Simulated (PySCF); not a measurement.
# A workflow on CH6N2 (methylhydrazine)

We compute a geometry optimisation (HSE12/6-31G*), then vibrational wavenumbers, then the energy (TPSS-VV10/def2-TZVP), then quasiparticle energies (G0W0@BMK/cc-pV(D+d)Z) of CH6N2 (methylhydrazine). 

The results are computed with PySCF 2.14.0.

### Step 1. The molecule

CH6N2: 9 atoms, total charge 0, spin state singlet. As SMILES, `CNN`. All atoms were displaced at random from a relaxed shape. The run starts from this shape.

Bond lengths: C1–N2 1.516 Å, N2–N3 1.355 Å, C1–H4 1.105 Å, C1–H5 1.111 Å, C1–H6 1.119 Å, N2–H7 1.173 Å, N3–H8 1.117 Å, N3–H9 0.837 Å. Some angles: C1–N2–N3 115.6°, C1–N2–H7 102.8°, N3–N2–H7 111.6°, N2–C1–H4 109.7°, N2–C1–H5 106.0°, N2–C1–H6 102.4°, N2–N3–H8 111.5°, N2–N3–H9 121.2°, H4–C1–H5 118.8°, H4–C1–H6 112.0°.

### Step 2. A geometry optimisation at HSE12/6-31G(d) (spherical functions) (run 1)

Input file geometry.xyz:

```xyz
9

C     -0.643665     0.776704    -0.506340
N      0.621631     0.144002     0.038445
N      0.436541    -0.848738     0.942247
H     -1.264095     0.004745    -0.997100
H     -0.315647     1.656488    -1.099963
H     -1.128688     1.179820     0.417433
H      1.154506    -0.248466    -0.929471
H      0.300994    -1.838732     0.442360
H      1.061874    -1.110144     1.433867
```

Input file job.py:

```python
from pyscf import gto, dft
from pyscf.geomopt.geometric_solver import kernel as optimise

molecule = gto.M(
    atom='geometry.xyz',
    max_memory=1860,
    basis='6-31g*',
    spin=0,
    verbose=4,
)

mf = dft.RKS(molecule, xc='hse12')
converged, mol_eq = optimise(mf, maxsteps=100)
print('converged:', converged)
print(mol_eq.tostring())

mf.reset(mol_eq)
molecule = mol_eq
mf.kernel()
etot = mf.e_tot
print('E(%s) = %.9f' % ('HSE12', etot))
```

On the command line:

```bash
$ OMP_NUM_THREADS=1 python job.py
```

Standard output:

```text
PySCF version 2.14.0

[INPUT] num. atoms = 9
[INPUT] num. electrons = 26
[INPUT] charge = 0
[INPUT] spin (= nelec alpha-beta = 2S) = 0
[INPUT] symmetry False subgroup None
[INPUT] Mole.unit = angstrom
[INPUT] Symbol           X                Y                Z      unit          X                Y                Z       unit  Magmom
[INPUT]  1 C     -0.643665000000   0.776704000000  -0.506340000000 AA   -1.216350565968   1.467757839854  -0.956843925912 Bohr   0.0
[INPUT]  2 N      0.621631000000   0.144002000000   0.038445000000 AA    1.174712340540   0.272124341390   0.072650520859 Bohr   0.0
[INPUT]  3 N      0.436541000000  -0.848738000000   0.942247000000 AA    0.824942932144  -1.603882371511   1.780588771693 Bohr   0.0
[INPUT]  4 H     -1.264095000000   0.004745000000  -0.997100000000 AA   -2.388793345432   0.008966750461  -1.884245918804 Bohr   0.0
[INPUT]  5 H     -0.315647000000   1.656488000000  -1.099963000000 AA   -0.596486382041   3.130308648629  -2.078628817155 Bohr   0.0
[INPUT]  6 H     -1.128688000000   1.179820000000   0.417433000000 AA   -2.132911200083   2.229536676284   0.788834045356 Bohr   0.0
[INPUT]  7 H      1.154506000000  -0.248466000000  -0.929471000000 AA    2.181700149167  -0.469532691266  -1.756445630726 Bohr   0.0
[INPUT]  8 H      0.300994000000  -1.838732000000   0.442360000000 AA    0.568796225137  -3.474699896474   0.835939248463 Bohr   0.0
[INPUT]  9 H      1.061874000000  -1.110144000000   1.433867000000 AA    2.006651038796  -2.097868118829   2.709615929052 Bohr   0.0

nuclear repulsion = 83.8478143099133
number of shells = 30
number of NR pGTOs = 105
number of NR cGTOs = 54
basis = 6-31g*
ecp = {}
Create scanner for <class 'pyscf.grad.rks.Gradients'>
Create scanner for <class 'pyscf.dft.rks.RKS'>

maxiter                   100
----------------------------------------------------------
Custom engine selected.
Bonds will be generated from interatomic distances less than 1.20 times sum of covalent radii
27 internal coordinates being used (instead of 27 Cartesians)
Internal coordinate system (atoms numbered from 1):
Distance 1-2
Distance 1-4
Distance 1-5
Distance 1-6
Distance 2-3
Distance 2-7
Distance 3-8
Distance 3-9
Angle 2-1-4
Angle 2-1-5
Angle 2-1-6
Angle 4-1-5
Angle 4-1-6
Angle 5-1-6
Angle 1-2-3
Angle 1-2-7
Angle 3-2-7
Angle 2-3-8
Angle 2-3-9
Angle 8-3-9
Dihedral 4-1-2-3
Dihedral 4-1-2-7
Dihedral 5-1-2-3
Dihedral 5-1-2-7
Dihedral 6-1-2-3
Dihedral 6-1-2-7
Dihedral 1-2-3-8
Dihedral 1-2-3-9
Dihedral 7-2-3-8
Dihedral 7-2-3-9
Translation-X 1-9
Translation-Y 1-9
Translation-Z 1-9
Rotation-A 1-9
Rotation-B 1-9
Rotation-C 1-9
> ===== Optimization Info: ====
> Job type: Energy minimization
> Maximum number of optimization cycles: 100
> Initial / maximum trust radius (Angstrom): 0.100 / 0.300
> Convergence Criteria:
> Will converge when all 5 criteria are reached:
>  |Delta-E| < 1.00e-06
>  RMS-Grad  < 3.00e-04
>  Max-Grad  < 4.50e-04
>  RMS-Disp  < 1.20e-03
>  Max-Disp  < 1.80e-03
> === End Optimization Info ===

Geometry optimization cycle 1
Cartesian coordinates (Angstrom)
 Atom        New coordinates             dX        dY        dZ
   C  -0.643665   0.776704  -0.506340    0.000000  0.000000  0.000000
   N   0.621631   0.144002   0.038445    0.000000 -0.000000  0.000000
   N   0.436541  -0.848738   0.942247    0.000000  0.000000  0.000000
[... 5 lines of this table left out ...]
   H   1.061874  -1.110144   1.433867    0.000000  0.000000  0.000000

WARN: Mole.unit (angstrom) is changed to Bohr

New geometry
   1 C     -0.643665000000   0.776704000000  -0.506340000000 AA   -1.216350565968   1.467757839854  -0.956843925912 Bohr
   2 N      0.621631000000   0.144002000000   0.038445000000 AA    1.174712340540   0.272124341390   0.072650520859 Bohr
   3 N      0.436541000000  -0.848738000000   0.942247000000 AA    0.824942932144  -1.603882371511   1.780588771693 Bohr
[... 5 lines of this table left out ...]
   9 H      1.061874000000  -1.110144000000   1.433867000000 AA    2.006651038796  -2.097868118829   2.709615929052 Bohr

******** <class 'pyscf.scf.hf.RKS_Scanner'> ********
method = RKS_Scanner
initial guess = minao
damping factor = 0
level_shift factor = 0
DIIS = <class 'pyscf.scf.diis.CDIIS'>
diis_start_cycle = 1
diis_space = 8
diis_damp = 0
SCF conv_tol = 1e-09
SCF conv_tol_grad = None
SCF max_cycles = 50
direct_scf = True
direct_scf_tol = 1e-13
XC library pyscf.dft.libxc version 7.0.0
    S. Lehtola, C. Steigemann, M. J.T. Oliveira, and M. A.L. Marques.,  SoftwareX 7, 1–5 (2018)
XC functionals = hse12
radial grids:
    Treutler-Ahlrichs [JCP 102, 346 (1995); DOI:10.1063/1.469408] (M4) radial grids

[... 30 lines left out ...]
converged SCF energy = -150.924395645159
[... 13 lines left out ...]
Step    0 : Gradient = 1.481e-01/3.053e-01 (rms/max) Energy = -150.9243956452
[... 64 lines left out ...]
converged SCF energy = -150.996683782134
[... 76 lines left out ...]
converged SCF energy = -151.000438207815
[... 76 lines left out ...]
converged SCF energy = -151.000920718741
[... 74 lines left out ...]
converged SCF energy = -151.00096111098
[... 72 lines left out ...]
converged SCF energy = -151.000973694246
[... 72 lines left out ...]
converged SCF energy = -151.000980284036
[... 72 lines left out ...]
converged SCF energy = -151.000982417496
[... 72 lines left out ...]
converged SCF energy = -151.00098341813
[... 1 line left out ...]
******** <class 'pyscf.grad.rhf.Gradients_Scanner'> for <class 'pyscf.scf.hf.RKS_Scanner'> ********
unit = Eh/Bohr
grid_response = False
--------------- RKS_Scanner gradients ---------------
         x                y                z
0 C    -0.0001159287    -0.0000156807    -0.0000751891
1 N     0.0001038600     0.0002349837    -0.0000501114
2 N    -0.0000874032    -0.0002211133     0.0001520694
[... 5 lines of this table left out ...]
8 H     0.0000067871     0.0000140390    -0.0000088793
----------------------------------------------
cycle 9: E = -151.000983418  dE = -1.00063e-06  norm(grad) = 0.000429858
Step    8 : Displace = 2.327e-03/3.382e-03 (rms/max) Trust = 3.000e-01 (=) Grad = 1.433e-04/2.822e-04 (rms/max) E (change) = -151.0009834181 (-1.001e-06) Quality = 1.233
Hessian Eigenvalues: 4.38555e-03 2.26269e-02 3.47303e-02 ... 4.09254e-01 4.85808e-01 9.08862e-01

Geometry optimization cycle 10
Cartesian coordinates (Angstrom)
 Atom        New coordinates             dX        dY        dZ
   C  -0.592105   0.747254  -0.456939   -0.000466  0.000202  0.000340
   N   0.641485   0.148125  -0.001773   -0.000649  0.000163  0.000527
   N   0.365914  -0.914149   0.884600   -0.000155  0.000210  0.000062
[... 5 lines of this table left out ...]
   H   1.182985  -1.058507   1.464324   -0.000593  0.000593  0.000729
New geometry
   1 C     -0.592105119656   0.747253959020  -0.456939122650 AA   -1.118916513102   1.412105328045  -0.863489797407 Bohr
   2 N      0.641485200108   0.148125184219  -0.001773337943 AA    1.212231341165   0.279916030325  -0.003351123039 Bohr
   3 N      0.365913580946  -0.914148948627   0.884600418220 AA    0.691476453246  -1.727491149964   1.671652520112 Bohr
[... 5 lines of this table left out ...]
   9 H      1.182984962450  -1.058506872244   1.464324236157 AA    2.235517588509  -2.000288089511   2.767171763899 Bohr

******** <class 'pyscf.scf.hf.RKS_Scanner'> ********
method = RKS_Scanner
initial guess = minao
damping factor = 0
level_shift factor = 0
DIIS = <class 'pyscf.scf.diis.CDIIS'>
diis_start_cycle = 1
diis_space = 8
diis_damp = 0
SCF conv_tol = 1e-09
SCF conv_tol_grad = None
SCF max_cycles = 50
direct_scf = True
direct_scf_tol = 1e-13
XC library pyscf.dft.libxc version 7.0.0
    S. Lehtola, C. Steigemann, M. J.T. Oliveira, and M. A.L. Marques.,  SoftwareX 7, 1–5 (2018)
XC functionals = hse12
radial grids:
    Treutler-Ahlrichs [JCP 102, 346 (1995); DOI:10.1063/1.469408] (M4) radial grids

becke partition: Becke, JCP 88, 2547 (1988); DOI:10.1063/1.454033
pruning grids: <function nwchem_prune>
grids dens level: 3
symmetrized grids: False
atomic radii adjust function: <function treutler_atomic_radii_adjust>
small_rho_cutoff = 0
Set gradient conv threshold to 3.16228e-05
tot grids = 100776
init E= -151.001244751689
  HOMO = -0.229532313248083  LUMO = 0.0840541140255784  gap/eV = 8.53312
cycle= 1 E= -151.000983675062  delta_E= 0.000261  |g|= 0.000292  |ddm|= 0.00203
  HOMO = -0.229579311810858  LUMO = 0.0840528703850492  gap/eV = 8.53437
cycle= 2 E= -151.000983677891  delta_E= -2.83e-09  |g|= 0.000246  |ddm|= 0.000536
  HOMO = -0.229543431280757  LUMO = 0.0840641526683901  gap/eV = 8.53370
cycle= 3 E= -151.000983697535  delta_E= -1.96e-08  |g|= 5.57e-05  |ddm|= 0.000246
  HOMO = -0.229552515534131  LUMO = 0.0840607109088585  gap/eV = 8.53385
cycle= 4 E= -151.000983698235  delta_E= -7e-10  |g|= 9.28e-06  |ddm|= 5.93e-05
  HOMO = -0.229550621449462  LUMO = 0.0840615036628889  gap/eV = 8.53382
Extra cycle  E= -151.000983698239  delta_E= -3.52e-12  |g|= 9.47e-06  |ddm|= 1.8e-05
converged SCF energy = -151.000983698239

******** <class 'pyscf.grad.rhf.Gradients_Scanner'> for <class 'pyscf.scf.hf.RKS_Scanner'> ********
unit = Eh/Bohr
grid_response = False
--------------- RKS_Scanner gradients ---------------
         x                y                z
0 C    -0.0000549569    -0.0000012081    -0.0000405940
1 N     0.0000408211     0.0000632875     0.0000075792
2 N     0.0000013130    -0.0000806112     0.0000269266
[... 5 lines of this table left out ...]
8 H    -0.0000025957     0.0000223808    -0.0000006605
----------------------------------------------
cycle 10: E = -151.000983698  dE = -2.80109e-07  norm(grad) = 0.000146844
Step    9 : Displace = 6.240e-04/1.029e-03 (rms/max) Trust = 3.000e-01 (=) Grad = 4.895e-05/8.500e-05 (rms/max) E (change) = -151.0009836982 (-2.801e-07) Quality = 1.258
Hessian Eigenvalues: 4.38555e-03 2.26269e-02 3.47303e-02 ... 4.09254e-01 4.85808e-01 9.08862e-01
Converged! =D

converged: True
C          -0.59210512        0.74725396       -0.45693912
N           0.64148520        0.14812518       -0.00177334
N           0.36591358       -0.91414895        0.88460042
[... 5 lines of this table left out ...]
H           1.18298496       -1.05850687        1.46432424

******** <class 'pyscf.dft.rks.RKS'> ********
method = RKS
initial guess = minao
damping factor = 0
level_shift factor = 0
DIIS = <class 'pyscf.scf.diis.CDIIS'>
diis_start_cycle = 1
diis_space = 8
diis_damp = 0
SCF conv_tol = 1e-09
SCF conv_tol_grad = None
SCF max_cycles = 50
direct_scf = True
direct_scf_tol = 1e-13
XC library pyscf.dft.libxc version 7.0.0
    S. Lehtola, C. Steigemann, M. J.T. Oliveira, and M. A.L. Marques.,  SoftwareX 7, 1–5 (2018)
XC functionals = hse12
radial grids:
    Treutler-Ahlrichs [JCP 102, 346 (1995); DOI:10.1063/1.469408] (M4) radial grids

becke partition: Becke, JCP 88, 2547 (1988); DOI:10.1063/1.454033
pruning grids: <function nwchem_prune>
grids dens level: 3
symmetrized grids: False
atomic radii adjust function: <function treutler_atomic_radii_adjust>
small_rho_cutoff = 0
Set gradient conv threshold to 3.16228e-05
Initial guess from minao.
tot grids = 100776
init E= -151.161495035361
  HOMO = -0.27071943906851  LUMO = 0.0407262113269113  gap/eV = 8.47487
cycle= 1 E= -150.973438829517  delta_E= 0.188  |g|= 0.329  |ddm|= 2.54
  HOMO = -0.183448654674312  LUMO = 0.0939654532048695  gap/eV = 7.54882
cycle= 2 E= -150.975844362428  delta_E= -0.00241  |g|= 0.324  |ddm|= 0.661
  HOMO = -0.232768205690617  LUMO = 0.0807579865310526  gap/eV = 8.53148
cycle= 3 E= -151.000607550531  delta_E= -0.0248  |g|= 0.042  |ddm|= 0.335
  HOMO = -0.228678388218801  LUMO = 0.0844154582221375  gap/eV = 8.51972
cycle= 4 E= -151.000959988489  delta_E= -0.000352  |g|= 0.0101  |ddm|= 0.0405
  HOMO = -0.22965237025261  LUMO = 0.0840767396122462  gap/eV = 8.53700
cycle= 5 E= -151.000980007214  delta_E= -2e-05  |g|= 0.00396  |ddm|= 0.0114
  HOMO = -0.229554981104936  LUMO = 0.0840428376568698  gap/eV = 8.53343
cycle= 6 E= -151.000983657714  delta_E= -3.65e-06  |g|= 0.000403  |ddm|= 0.00336
  HOMO = -0.229555609555809  LUMO = 0.0840616963512009  gap/eV = 8.53396
cycle= 7 E= -151.000983697338  delta_E= -3.96e-08  |g|= 5.73e-05  |ddm|= 0.000466
  HOMO = -0.22954846579822  LUMO = 0.0840606781663245  gap/eV = 8.53374
cycle= 8 E= -151.000983698014  delta_E= -6.76e-10  |g|= 3.39e-05  |ddm|= 0.000103
  HOMO = -0.229552412484955  LUMO = 0.0840607062795558  gap/eV = 8.53385
cycle= 9 E= -151.000983698246  delta_E= -2.32e-10  |g|= 7.67e-06  |ddm|= 3.06e-05
  HOMO = -0.229550779571122  LUMO = 0.0840612646347423  gap/eV = 8.53382
Extra cycle  E= -151.000983698242  delta_E= 3.81e-12  |g|= 9.1e-06  |ddm|= 1.27e-05
converged SCF energy = -151.000983698242
E(HSE12) = -151.000983698
```

It took 80 s on 1 thread of Arm Neoverse V2, shared host; peak memory 0.56 GiB.

Steps, from the record of the run:

| step | energy from the first frame kept (eV) | largest force (eV/Å) |
| --- | --- | --- |
| 0 | 0.0000 | 15.7000 |
| 1 | -1.9671 | 2.1403 |
| 2 | -2.0692 | 0.7713 |
| 3 | -2.0824 | 0.1931 |
| 4 | -2.0835 | 0.0574 |
| 5 | -2.0838 | 0.0282 |
| 6 | -2.0840 | 0.0251 |
| 7 | -2.0840 | 0.0242 |
| 8 | -2.0841 | 0.0145 |
| 9 | -2.0841 | 0.0044 |

After the run. Bond lengths: C1–N2 1.445 Å, N2–N3 1.411 Å, C1–H4 1.103 Å, C1–H5 1.094 Å, C1–H6 1.091 Å, N2–H7 1.017 Å, N3–H8 1.019 Å, N3–H9 1.012 Å. Some angles: C1–N2–N3 110.1°, C1–N2–H7 109.3°, N3–N2–H7 111.5°, N2–C1–H4 114.2°, N2–C1–H5 108.8°, N2–C1–H6 108.7°, N2–N3–H8 112.1°, N2–N3–H9 108.0°, H4–C1–H5 108.3°, H4–C1–H6 107.8°.

[end of part 1 of 3]
